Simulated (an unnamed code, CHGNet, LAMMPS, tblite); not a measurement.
## Ladder of methods for the equilibrium lattice constant a of zinc-blende ZnTe

Reference value: 6.104 Å (measured, room temperature, not corrected to a static lattice, our sources range from 6.089 to 6.104; as tabulated in Albrecht et al. (1997), arXiv:cond-mat/9706128).

| level (code) | value (Å) | difference (%) |
|---|---|---|
| BOP CdZnTe_v2.bop.table (LAMMPS) | 6.029 | -1.23 |
| GFN1-xTB (tblite) | 6.230 | +2.06 |
| CHGNet 0.3.0 | 6.192 | +1.44 |
| PBE (unnamed code) | 6.179 | +1.23 |
| r²SCAN+SOC (unnamed code) | 6.115 | +0.18 |
| HSE06 (unnamed code) | 6.146 | +0.69 |
| Hartree–Fock (unnamed code) | 6.351 | +4.05 |

The reference is not for a static lattice or low temperature, so close values are not ranked against it. Off by more than 1.25 %, or 1.75 % on the side where a correction would as a rule narrow the miss (bounds picked here): Hartree–Fock (+4.05 %), GFN1-xTB (+2.06 %), CHGNet 0.3.0 (+1.44 %).

The measured value isn't corrected to a static lattice, so vibrations enter the comparison. A static lattice is as a rule a little smaller than the measured one.  BOP CdZnTe_v2.bop.table: the potential was made for the Cd–Zn–Te system, of which this solid is a part. GFN1-xTB: the method was fitted mainly to molecules. GFN1-xTB: the run uses a supercell at the zone centre in place of a k mesh. Hartree–Fock: the cell's volume is over a tenth larger than the measured one. The run kept the zinc-blende structure and an open gap, so this is mainly the level's own overestimate. Cutoffs and k meshes differ between the levels. The unnamed code's density-functional and Hartree–Fock values are scalar-relativistic unless marked +SOC, with PAW data made under PBE.

Empirical potentials (BOP CdZnTe_v2.bop.table) are fitted to chosen data: where that held the value shown, agreement is built in, and what lay outside the fit can be far off. Machine-learned potentials (CHGNet 0.3.0) are trained on DFT data: a solid inside that data is no test of them.

Differences are worked out from the printed values.

The unnamed code is a first-principles code.
